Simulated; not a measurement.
# B2H (quartet): correlated methods under varied settings at distance B1–B2 = 1.895 Å

What do other methods and options give for B2H (quartet) at this geometry, and how long do they take?

The runs use an electronic-structure code, Gaussian basis; the settings change from run to run.

22 further runs of the same task are left out: 15 that didn't finish, 7 set aside as unsound or not needed.

## (1) The system

The geometry derives from a PBE0/def2-TZVP stationary point (not a proven minimum). One bond is set to the value named and the two fragments are kept rigid.

3 atoms, charge 0, spin multiplicity 4.

Atoms are counted from 1 here; the program's logs count them from 0.

Bond lengths: B1–B2 1.895 Å, B1–H3 1.178 Å. Angles: B2–B1–H3 180.0°.

As a file:

```tsv
atom	x (Å)	y (Å)	z (Å)
B1	0.0000	0.0000	0.2389
B2	0.0000	0.0000	-1.6561
H3	0.0000	0.0000	1.4172
```

## (2) CCSD on UHF/STO-3G

File in.yaml:

```yaml
crystal:
  periodic: [false, false, false]
  atoms:
    - {symbol: B, position_ang: [0.000000, 0.000000, 0.238918]}
    - {symbol: B, position_ang: [0.000000, 0.000000, -1.656082]}
    - {symbol: H, position_ang: [0.000000, 0.000000, 1.417165]}
basis:
  gaussian: {orbitals: STO-3G}
magnetization: {spin_polarized: true, initial_magnetization: 3}
hamiltonian: {pseudopotentials: {relativity: scalar}}
correlation: {method: ccsd, electrons: outside_noble_gas}
scf: {lower_state_search: off}
```

On the command line:

```console
> dft run in.yaml --threads 1 --pin off --events-out ev --progress --plain --max-ram 2393MiB
```

Standard output, cut to the lines that bear on the results:

```text
Functional definition: HF
  name "HF"
  cite "Fock, Z. Phys. 61, 126 (1930) doi:10.1007/BF01340294"
  parent pbe
[...]
138 factors; integrals over basis functions are off by at most 1.6e-4 eV
[...]
mean field -1334.08360046 eV, -49.0266680424 hartree, gradient 2.3e-6 eV, S^2 3.766704; 0 other end points of the search recorded, 0 dependent functions left out
2 core orbitals not correlated: weight in the atoms' cores, before any rotation towards them, 1.000 or more for the frozen orbitals, at most 0.000 for the correlated occupied ones
reference -1334.08360046 eV, -49.0266680424 hartree; 5, 2 occupied and 4, 7 virtual orbitals, 138 factors
second order -1.20200847 eV of doubles, -0.00000000 eV of singles
cycle   1  -1.58893871 eV  change   -3.9e-1 eV  update   8.8e-2
[...]
cycle  14  -2.52626456 eV  change    2.4e-6 eV  update   2.6e-6
Total energy: -1336.60986501 eV, -49.1195065526 hartree
Relativity: scalar
Checks for a lower state left out: stability, starts, cluster_reference, orbital_swaps, neighbouring_geometries, increment
```

It took 0.18 s on 1 thread of Arm Neoverse V1, shared host.

From the report: ⟨S²⟩ of the determinant 3.767 (pure quartet: 3.75); correlation -2.5263 eV; T1 0.134; largest double amplitude 0.31.

## (3) CASCI(3,7)/6-31G

File in.yaml:

```yaml
crystal:
  periodic: [false, false, false]
  atoms:
    - {symbol: B, position_ang: [0.000000, 0.000000, 0.238918]}
    - {symbol: B, position_ang: [0.000000, 0.000000, -1.656082]}
    - {symbol: H, position_ang: [0.000000, 0.000000, 1.417165]}
basis:
  gaussian: {orbitals: 6-31G, fitting: {mean_field: def2-universal-jkfit}}
magnetization: {spin_polarized: false, initial_magnetization: 3}
correlation: {active_space: {window: {electrons: 3, orbitals: 7}, fixed_orbitals: true}}
```

Same command.

Standard output:

```text
Functional definition: HF
  name "HF"
  cite "Fock, Z. Phys. 61, 126 (1930) doi:10.1007/BF01340294"
  parent pbe
  exchange = exact_x
  correlation = 0
168 factors; integrals over basis functions are off by at most 3.9e-2 eV
mean field evaluation 1: about -1351.3916 eV, gradient 8.4e0 eV
mean field evaluation 2: about -1352.3933 eV, gradient 3.5e0 eV
mean field evaluation 4: about -1352.7339 eV, gradient 1.6e0 eV
mean field evaluation 8: about -1352.8478 eV, gradient 4.1e-2 eV
mean field evaluation 16: about -1352.8479 eV, gradient 1.6e-5 eV
mean field evaluation 32: about -1352.8625 eV, gradient 2.8e-6 eV
mean field -1352.86249694 eV, -49.7167797593 hartree, gradient 2.8e-6 eV, S^2 3.750000; 2 other end points of the search recorded, 0 dependent functions left out
reference -1352.86249694 eV, -49.7167797593 hartree; 7, 4 occupied and 13, 16 virtual orbitals, 168 factors
state -1353.27869322 eV, -49.7320746906 hartree
Total energy: -1353.27869322 eV, -49.7320746906 hartree
```

It took 0.09 s on 1 thread of Arm Neoverse V1, shared host.

From the report: 12 determinants; active occupations 1.00, 0.96, 0.96, 0.04, 0.04, 0.00, 0.00.

## (4) BCCD(T) on UHF/6-31G

File in.yaml:

```yaml
crystal:
  periodic: [false, false, false]
  atoms:
    - {symbol: B, position_ang: [0.000000, 0.000000, 0.238918]}
    - {symbol: B, position_ang: [0.000000, 0.000000, -1.656082]}
    - {symbol: H, position_ang: [0.000000, 0.000000, 1.417165]}
basis:
  gaussian: {orbitals: 6-31G, point_charges: [{charge: -1.00, position_ang: [4.469, -0.903, 0.669]}]}
magnetization: {spin_polarized: true, initial_magnetization: 3}
correlation: {method: bccd_t, electrons: valence}
scf: {lower_state_search: off}
```

The command is unchanged.

Standard output, cut to the lines that bear on the results:

```text
Functional definition: HF
  name "HF"
  cite "Fock, Z. Phys. 61, 126 (1930) doi:10.1007/BF01340294"
  parent pbe
[...]
284 factors; integrals over basis functions are off by at most 2.5e-4 eV
[...]
mean field -1352.98010549 eV, -49.7211017939 hartree, gradient 1.7e-6 eV, S^2 3.758823; 0 other end points of the search recorded, 0 dependent functions left out
2 core orbitals not correlated: weight in the atoms' cores, before any rotation towards them, 1.000 or more for the frozen orbitals, at most 0.000 for the correlated occupied ones
reference -1352.98010549 eV, -49.7211017939 hartree; 5, 2 occupied and 13, 16 virtual orbitals, 284 factors
second order -1.93228179 eV of doubles, -0.00000000 eV of singles
cycle   1  -2.37185779 eV  change   -4.4e-1 eV  update   8.2e-2
[...]
cycle  14  -2.74463337 eV  change   -3.3e-6 eV  update   2.7e-6
perturbative correction -0.10785145 eV, -0.0039634678 hartree
Total energy: -1355.83259031 eV, -49.8259286777 hartree
Checks for a lower state left out: stability, starts, cluster_reference, orbital_swaps, neighbouring_geometries, increment
```

Wall time 0.24 s (1 thread of Arm Neoverse V1, shared host).

From the report: ⟨S²⟩ of the determinant 3.759 (pure quartet: 3.75); correlation -2.8525 eV; largest double amplitude 0.14.

## (5) CCSD on UHF/6-31G

File in.yaml:

```yaml
crystal:
  periodic: [false, false, false]
  atoms:
    - {symbol: B, position_ang: [0.000000, 0.000000, 0.238918]}
    - {symbol: B, position_ang: [0.000000, 0.000000, -1.656082]}
    - {symbol: H, position_ang: [0.000000, 0.000000, 1.417165]}
basis:
  gaussian: {orbitals: 6-31G}
magnetization: {spin_polarized: true, initial_magnetization: 3}
hamiltonian: {pseudopotentials: {relativity: scalar}}
correlation: {method: ccsd, electrons: all}
scf: {lower_state_search: off}
```

Launched as before.

Standard output, cut to the lines that bear on the results:

```text
Functional definition: HF
  name "HF"
  cite "Fock, Z. Phys. 61, 126 (1930) doi:10.1007/BF01340294"
  parent pbe
[...]
284 factors; integrals over basis functions are off by at most 2.5e-4 eV
[...]
mean field -1353.27353186 eV, -49.7318850139 hartree, gradient 1.8e-6 eV, S^2 3.760728; 0 other end points of the search recorded, 0 dependent functions left out
reference -1353.27353186 eV, -49.7318850139 hartree; 7, 4 occupied and 13, 16 virtual orbitals, 284 factors
second order -1.99822631 eV of doubles, -0.00000000 eV of singles
cycle   1  -2.40176774 eV  change   -4.0e-1 eV  update   8.3e-2
[...]
cycle  12  -2.83677739 eV  change    8.6e-7 eV  update   5.0e-6
Total energy: -1356.11030924 eV, -49.8361346601 hartree
Relativity: scalar
Checks for a lower state left out: stability, starts, cluster_reference, orbital_swaps, neighbouring_geometries, increment
```

It took 0.27 s on 1 thread of Arm Neoverse V1, shared host.

From the report: ⟨S²⟩ of the determinant 3.761 (pure quartet: 3.75); correlation -2.8368 eV; T1 0.061; largest double amplitude 0.16.

## (6) CCSDT/6-31G

File in.yaml:

```yaml
crystal:
  periodic: [false, false, false]
  atoms:
    - {symbol: B, position_ang: [0.000000, 0.000000, 0.238918]}
    - {symbol: B, position_ang: [0.000000, 0.000000, -1.656082]}
    - {symbol: H, position_ang: [0.000000, 0.000000, 1.417165]}
basis:
  gaussian: {orbitals: 6-31G, point_charges: [{charge: 0.50, position_ang: [3.923, -0.831, 0.131]}]}
magnetization: {spin_polarized: false, initial_magnetization: 3}
hamiltonian: {xc: {name: PBE}}
correlation: {method: ccsdt, electrons: valence}
```

Same command.

Standard output, cut to the lines that bear on the results:

```text
Functional definition: PBE
  name "PBE"
  cite "Perdew, Burke & Ernzerhof, Phys. Rev. Lett. 77, 3865 (1996) doi:10.1103/PhysRevLett.77.3865"
  parent pbe
[...]
441 factors; integrals over basis functions are off by at most 8.8e-8 eV
[...]
mean field -1359.33724896 eV, -49.9547225075 hartree, gradient 8.9e-6 eV, S^2 3.750000; 0 other end points of the search recorded, 0 dependent functions left out
[...]
2 core orbitals not correlated: weight in the atoms' cores, before any rotation towards them, 1.000 or more for the frozen orbitals, at most 0.000 for the correlated occupied ones
reference -1352.53951844 eV, -49.7049105186 hartree; 5, 2 occupied and 13, 16 virtual orbitals, 441 factors
second order -2.42693559 eV of doubles, -0.21790387 eV of singles
cycle   1  -2.92547804 eV  change   -2.9e-1 eV  update   6.8e-2
[...]
cycle  16  -3.26010662 eV  change    5.0e-7 eV  update   3.2e-7
Total energy: -1355.79962506 eV, -49.8247172269 hartree
```

Wall time 1 s (1 thread of Arm Neoverse V1, shared host).

From the report: correlation -3.2601 eV; T1 0.022; largest double amplitude 0.16. The orbitals are Kohn-Sham ones, so correlation energy and T1 don't compare with those on Hartree-Fock orbitals.

## (7) MP2 on ROHF/6-31++G**

File in.yaml:

```yaml
crystal:
  periodic: [false, false, false]
  atoms:
    - {symbol: B, position_ang: [0.000000, 0.000000, 0.238918]}
    - {symbol: B, position_ang: [0.000000, 0.000000, -1.656082]}
    - {symbol: H, position_ang: [0.000000, 0.000000, 1.417165]}
basis:
  gaussian: {orbitals: "6-31++G**"}
magnetization: {spin_polarized: false, initial_magnetization: 3}
correlation: {method: mp2, electrons: outside_noble_gas}
output: {forces: true}
```

Launched as before.

Standard output, cut to the lines that bear on the results:

```text
Functional definition: HF
  name "HF"
  cite "Fock, Z. Phys. 61, 126 (1930) doi:10.1007/BF01340294"
  parent pbe
[...]
387 factors; integrals over basis functions are off by at most 1.1e-3 eV
[...]
mean field -1353.28335280 eV, -49.7322459269 hartree, gradient 2.5e-6 eV, S^2 3.750000; 2 other end points of the search recorded, 0 dependent functions left out
[...]
2 core orbitals not correlated: weight in the atoms' cores, before any rotation towards them, 1.000 or more for the frozen orbitals, at most 0.000 for the correlated occupied ones
reference -1353.28335280 eV, -49.7322459269 hartree; 5, 2 occupied and 37, 40 virtual orbitals, 387 factors
second order -3.03311251 eV of doubles, -0.03224427 eV of singles
[...]
Total energy: -1356.34870958 eV, -49.8448957108 hartree
Atom 0 at     0.000000     0.000000     0.238918 Å, force     0.000000     0.000000    -7.906613 eV/Å
Atom 1 at     0.000000     0.000000    -1.656082 Å, force    -0.000000    -0.000000     7.970300 eV/Å
Atom 2 at     0.000000     0.000000     1.417165 Å, force     0.000000     0.000000    -0.063687 eV/Å
Dipole moment:    -0.000000     0.000000     0.394146 e Å
```

It took 0.51 s on 1 thread of Arm Neoverse V1, shared host.

## (8) CCSD on UHF/6-31G

File in.yaml:

```yaml
crystal:
  periodic: [false, false, false]
  atoms:
    - {symbol: B, position_ang: [0.000000, 0.000000, 0.238918]}
    - {symbol: B, position_ang: [0.000000, 0.000000, -1.656082]}
    - {symbol: H, position_ang: [0.000000, 0.000000, 1.417165]}
basis:
  gaussian: {orbitals: 6-31G}
magnetization: {spin_polarized: true, initial_magnetization: 3}
correlation: {method: ccsd, electrons: all, diis_vectors: 12}
```

Launched as before.

Standard output, cut to the lines that bear on the results:

```text
Functional definition: HF
  name "HF"
  cite "Fock, Z. Phys. 61, 126 (1930) doi:10.1007/BF01340294"
  parent pbe
[...]
284 factors; integrals over basis functions are off by at most 2.5e-4 eV
[...]
mean field -1352.92333810 eV, -49.7190156309 hartree, gradient 1.2e-6 eV, S^2 3.760681; 5 other end points of the search recorded, 0 dependent functions left out
determinant -1352.92333810 eV, -49.7190156309 hartree, with singles and doubles -1355.76010771 eV, -49.8232649913 hartree
determinant -1352.90032119 eV, -49.7181697750 hartree, with singles and doubles -1355.75835759 eV, -49.8232006755 hartree
determinant -1351.24377973 eV, -49.6572929993 hartree, with singles and doubles -1353.23276225 eV, -49.7303867584 hartree
determinant -1352.92333810 eV, -49.7190156309 hartree, with singles and doubles -1355.75926297 eV, -49.8232339476 hartree
determinant -1352.90032119 eV, -49.7181697750 hartree, with singles and doubles -1355.75836458 eV, -49.8232009324 hartree
reference -1352.90032119 eV, -49.7181697750 hartree; 7, 4 occupied and 13, 16 virtual orbitals, 284 factors
second order -2.21361752 eV of doubles, -0.00000000 eV of singles
cycle   1  -2.85804474 eV  change   -1.3e-6 eV  update   2.4e-6
Total energy: -1355.75836593 eV, -49.8232009819 hartree
```

It took 0.6 s on 1 thread of Arm Neoverse V1, shared host.

From the report: ⟨S²⟩ of the determinant 3.759 (pure quartet: 3.75); correlation -2.8580 eV; T1 0.022; largest double amplitude 0.15.

## (9) CASSCF(3,8)/6-31G

in.yaml, as its differences from that of step 8:

```diff
@@ -8,3 +8,4 @@
   gaussian: {orbitals: 6-31G}
-magnetization: {spin_polarized: true, initial_magnetization: 3}
-correlation: {method: ccsd, electrons: all, diis_vectors: 12}
+magnetization: {spin_polarized: false, initial_magnetization: 3}
+correlation: {active_space: {window: {electrons: 3, orbitals: 8}}}
+output: {forces: true}
```

Launched as before.

Standard output, cut to the lines that bear on the results:

```text
Functional definition: HF
  name "HF"
  cite "Fock, Z. Phys. 61, 126 (1930) doi:10.1007/BF01340294"
  parent pbe
[...]
284 factors; integrals over basis functions are off by at most 2.5e-4 eV
[...]
mean field -1352.86381596 eV, -49.7168282324 hartree, gradient 1.6e-6 eV, S^2 3.750000; 2 other end points of the search recorded, 0 dependent functions left out
reference -1352.86381596 eV, -49.7168282324 hartree; 7, 4 occupied and 13, 16 virtual orbitals, 284 factors
state -1353.57979775 eV, -49.7431400778 hartree
[...]
Total energy: -1353.57979775 eV, -49.7431400778 hartree
Atom 0 at     0.000000     0.000000     0.238918 Å, force     0.000000    -0.000000    -5.603007 eV/Å
Atom 1 at     0.000000     0.000000    -1.656082 Å, force    -0.000000     0.000000     5.778692 eV/Å
Atom 2 at     0.000000     0.000000     1.417165 Å, force    -0.000000     0.000000    -0.175686 eV/Å
Dipole moment:    -0.000000     0.000000     0.130576 e Å
```

It took 1.1 s on 1 thread of Arm Neoverse V1, shared host.

From the report: 56 determinants; active occupations 0.99, 0.94, 0.94, 0.05, 0.05, 0.01, 0.00, 0.00.

## (10) CCSD(T) on UHF/def2-SVP

File in.yaml:

```yaml
crystal:
  periodic: [false, false, false]
  atoms:
    - {symbol: B, position_ang: [0.000000, 0.000000, 0.238918]}
    - {symbol: B, position_ang: [0.000000, 0.000000, -1.656082]}
    - {symbol: H, position_ang: [0.000000, 0.000000, 1.417165]}
basis:
  gaussian: {orbitals: def2-SVP}
magnetization: {spin_polarized: true, initial_magnetization: 3}
correlation: {method: ccsd_t, electrons: outside_noble_gas}
accuracy: high
output: {forces: true}
```

The command is unchanged.

Standard output, cut to the lines that bear on the results:

```text
Functional definition: HF
  name "HF"
  cite "Fock, Z. Phys. 61, 126 (1930) doi:10.1007/BF01340294"
  parent pbe
[...]
656 factors; integrals over basis functions are off by at most 3.3e-9 eV
[...]
mean field -1352.22009898 eV, -49.6931720696 hartree, gradient 1.1e-8 eV, S^2 3.759523; 5 other end points of the search recorded, 0 dependent functions left out
determinant -1352.22009898 eV, -49.6931720696 hartree, with singles and doubles -1355.98892619 eV, -49.8316739151 hartree
determinant -1352.20350918 eV, -49.6925624061 hartree, with singles and doubles -1355.99331532 eV, -49.8318352127 hartree
determinant -1350.59244052 eV, -49.6333567246 hartree, with singles and doubles -1353.61867956 eV, -49.7445689580 hartree
determinant -1352.22009898 eV, -49.6931720696 hartree, with singles and doubles -1355.99014047 eV, -49.8317185392 hartree
determinant -1352.20350918 eV, -49.6925624061 hartree, with singles and doubles -1355.99396442 eV, -49.8318590668 hartree
2 core orbitals not correlated: weight in the atoms' cores, before any rotation towards them, 1.000 or more for the frozen orbitals, at most 0.000 for the correlated occupied ones
reference -1352.20350918 eV, -49.6925624061 hartree; 5, 2 occupied and 26, 29 virtual orbitals, 656 factors
second order -3.06839236 eV of doubles, -0.00000000 eV of singles
cycle   1  -3.79045407 eV  change    1.2e-6 eV  update   1.2e-6
[...]
cycle  14  -3.79045384 eV  change  -4.0e-10 eV  update  5.2e-10
perturbative correction -0.17995985 eV, -0.0066134025 hartree
[...]
Total energy: -1356.17392287 eV, -49.8384724179 hartree
Atom 0 at     0.000000     0.000000     0.238918 Å, force    -0.000000     0.000000    -5.658047 eV/Å
Atom 1 at     0.000000     0.000000    -1.656082 Å, force    -0.000000     0.000000     5.203217 eV/Å
Atom 2 at     0.000000     0.000000     1.417165 Å, force     0.000000    -0.000000     0.454830 eV/Å
Dipole moment:    -0.000000     0.000000     0.142754 e Å
```

Run time: 3 s. Hardware: 1 thread of Arm Neoverse V1, shared host.

From the report: ⟨S²⟩ of the determinant 3.758 (pure quartet: 3.75); correlation -3.9704 eV; T1 0.034; largest double amplitude 0.13.

## (11) All runs side by side

Where basis and cores are those of an earlier FCI/6-31G run (-1355.8492 eV), and the state is the same kind, the miss against it is given.

```tsv
level	correlated	functions	energy (eV)	from FCI (meV)	time
CCSD on UHF/STO-3G (relativity set)	outside noble gas	11	-1336.6099		0.18 s
CASCI(3,7)/6-31G		20	-1353.2787	2570.5	0.09 s
BCCD(T) on UHF/6-31G (beside a point charge)	valence	20	-1355.8326		0.24 s
CCSD on UHF/6-31G (relativity set)	all	20	-1356.1103		0.27 s
CCSDT/6-31G (beside a point charge, on PBE orbitals)	valence	20	-1355.7996		1 s
MP2 on ROHF/6-31++G**	outside noble gas	44	-1356.3487		0.51 s
CCSD on UHF/6-31G	all	20	-1355.7584		0.6 s
CASSCF(3,8)/6-31G		20	-1353.5798	2269.4	1.1 s
CCSD(T) on UHF/def2-SVP	outside noble gas	33	-1356.1739		3 s
```

## (12) Outcome

| quantity | value |
| --- | --- |
| runs | 9 |
| quickest | CASCI(3,7)/6-31G, 0.09 s |
| slowest | CCSD(T) on UHF/def2-SVP, 3 s |

In words: Total energies in different bases, with other cores or another treatment of relativity can't be set against each other. CCSD(T) on UHF/def2-SVP took 33 times as long as CASCI(3,7)/6-31G; the jobs differ in more than the method. Hartree-Fock, CASSCF and CASCI lack dynamic correlation by design.
